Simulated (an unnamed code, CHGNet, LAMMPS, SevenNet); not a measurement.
## How well does each level of theory give the vacancy formation energy of bcc Mo?

Reference value: 3.12 ± 0.1 eV (measured, midpoint of the printed range, monovacancy, sources range from 3.12 to 3.60; as tabulated in Byggmästar et al. (2020), arXiv:2006.14365).

```json
[
 {"level (code)": "CHGNet 0.3.0 (CHGNet)", "value (eV)": "1.66", "difference (eV)": "-1.46"},
 {"level (code)": "SevenNet-l3i5 (SevenNet)", "value (eV)": "3.07", "difference (eV)": "-0.050"},
 {"level (code)": "SNAP Mo_Chen_PRM2017.snap (LAMMPS)", "value (eV)": "2.56", "difference (eV)": "-0.56"},
 {"level (code)": "PBE (unnamed code)", "value (eV)": "2.87", "difference (eV)": "-0.25"},
 {"level (code)": "HSE06 (unnamed code)", "value (eV)": "3.46", "difference (eV)": "+0.34"}
]
```

Leaving aside SNAP Mo_Chen_PRM2017.snap, HSE06, which can be fitted to such values or carry a doubt: Nearest, and too close to rank with a margin of 0.48 eV (twice that across the reference) picked here for doubts on the reference and the settings, and for temperature and zero-point motion: SevenNet-l3i5 (-0.050 eV), PBE (-0.25 eV). Farthest off: CHGNet 0.3.0 (-1.46 eV).

Sites in the supercell: CHGNet 0.3.0 128, SevenNet-l3i5 128, SNAP Mo_Chen_PRM2017.snap 250, PBE 54, HSE06 54. HSE06: the k mesh is coarse. HSE06: hybrids on metals are sensitive to the k mesh and can open a false gap. Each level is taken at its own relaxed cell. The unnamed code's density-functional and Hartree–Fock values are scalar-relativistic unless marked +SOC, with PAW data made under PBE.

Machine-learned potentials (CHGNet 0.3.0, SNAP Mo_Chen_PRM2017.snap, SevenNet-l3i5) are trained on DFT data, which may include these solids.

Differences are worked out from the printed values.

The unnamed code is a first-principles code.
